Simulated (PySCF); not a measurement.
**hydroxylamine (H₃NO): geometry, NMR shifts, spin-spin couplings, electronic excitations and core binding energies**

Wanted: the NMR shifts, spin-spin couplings, electronic excitations and core binding energies of hydroxylamine (H₃NO) (`NO`), by calculation.

Programs: PySCF 2.14.0, with density-fitted response routines of our own. Each step states its level of theory. These are calculated values for one molecule in the gas phase, unless marked as measured. Atoms count from 0, in the outputs and in this text.

### 1 The starting structure

5 atoms, charge 0, multiplicity 1; geometry from: MMFF94s.

Bonds of the start (Å): N0–O1 1.45, N0–H2 1.02, N0–H3 1.02, O1–H4 0.98.

### 2 Optimising the geometry at PBE0-D3(BJ)/def2-SVP

The job: settings as JSON, then the geometry in Å.

```
{"job": {"xc": "PBE0", "basis": "def2-SVP", "d3": "d3bj", "grid": 1, "kind": "geom"}, "charge": 0, "multiplicity": 1}
N     -0.348087     0.253528     0.326887
O      0.669031    -0.397599    -0.482365
H     -1.008224    -0.511198     0.490435
H     -0.799958     0.866785    -0.356533
H      1.487238    -0.211517     0.021576
```

Command:

```
$ OMP_NUM_THREADS=1 python probes_run.py task.json out
```

One launch serves the whole session: the jobs run in the order shown.

**Question.** This job is followed by: GIAO PBE0/pcSseg-1 NMR shielding, non-relativistic, gas phase; B3LYP/pcJ-1 indirect spin-spin coupling, non-relativistic, gas phase; TDDFT PBE0/def2-SVPD, vertical, gas phase, core orbitals frozen in the response; GIAO wB97X-D/pcSseg-2 NMR shielding, non-relativistic, gas phase; delta-SCF UKS SCAN, pcX-2 on the ionised atom, pcseg-1 elsewhere, spin-free X2C. What will the session give for the following? point group; rotational constants (main isotopes); 1H shifts against TMS (PBE0/pcSseg-1, means over atoms taken as alike); 15N shifts against NH3 (PBE0/pcSseg-1); 17O shifts against H2O (PBE0/pcSseg-1); surface potential, 1st and 99th percentile; largest coupling of the table (B3LYP/pcJ-1); lowest singlet (PBE0/def2-SVPD); brightest single state of those computed; lowest triplet; vertical ionisation energy (ΔSCF); N1s binding energies, SCAN/pcX-2; O1s binding energies, SCAN/pcX-2; range of the shift of O1.

As calculated:

| quantity | value |
| --- | --- |
| point group | Cs |
| rotational constants (main isotopes) | 193.48, 26.34, 26.30 GHz |
| 1H shifts against TMS (PBE0/pcSseg-1, means over atoms taken as alike) | 4.21, 2.28 ppm |
| 15N shifts against NH3 (PBE0/pcSseg-1) | 126.1 ppm |
| 17O shifts against H2O (PBE0/pcSseg-1) | 72.5 ppm |
| surface potential, 1st and 99th percentile | -1.49 V and 1.96 V |
| largest coupling of the table (B3LYP/pcJ-1) | 1J(O,H) O1–H4, -63.5 Hz |
| lowest singlet (PBE0/def2-SVPD) | 6.79 eV (183 nm), f = 0.007 |
| brightest single state of those computed | state 7, 9.59 eV, f = 0.055 |
| lowest triplet | 6.39 eV |
| vertical ionisation energy (ΔSCF) | 10.52 eV |
| N1s binding energies, SCAN/pcX-2 | N0 406.86 eV |
| O1s binding energies, SCAN/pcX-2 | O1 539.58 eV |
| range of the shift of O1 | 61.9 to 72.5 ppm |

In words: Over 5 steps the energy fell by 0.037 eV; of the close pairs, N0–O1 changed most, 1.454 to 1.410 Å. At PBE0/pcSseg-1: The largest span, 202 ppm, is at N0, where the paramagnetic term is -168 ppm. Of the pairs tabulated at B3LYP/pcJ-1, O1–H4 couples most strongly (-63.5 Hz; Fermi contact -54.6 Hz). The first singlet state (HOMO→LUMO 0.97) lies at 6.79 eV and is weak; of the 10 states computed, the strongest absorption comes from state 7 at 9.59 eV (the last state computed is bright too, and its partners may lie past the list). The lowest triplet lies 0.41 eV below the lowest singlet (triplets in Tamm-Dancoff, singlets in full TDDFT). At PBE0/def2-SVPD, the highest states lie near or above the ionisation energy, where they hang on the basis. The orbital energy would give 7.55 eV for ionisation, ΔSCF gives 10.52 eV. The dipole moment, 0.59 D, compares with 0.59 D measured. Across the 2 runs the shift of O1 moves most, between 61.9 (wB97X-D/pcSseg-2) and 72.5 ppm (PBE0/pcSseg-1). Most of that comes from the computed reference, not from the atom's own shielding.

**Sources of the measured values.**

From NIST CCCBDB Release 22 (SRD 101), experimental dipoles, for the gas: dipole moment 0.59 D.

Run times: 6 timed runs behind this (inputs of 5 atoms) took 1.9 to 4.9 s of wall time each (median 2.4 s), on one thread of Arm Neoverse V2. For example: PBE0/pcSseg-1 NMR shielding, 1.9 s; B3LYP/pcJ-1 indirect spin-spin coupling, 2 s; PBE0-D3(BJ)/def2-SVP geometry optimisation, 2.4 s; wB97X-D/pcSseg-2 NMR shielding, 2.9 s; TDDFT PBE0/def2-SVPD, 4.9 s. This isn't a like-for-like benchmark. The hosts were shared with other jobs.
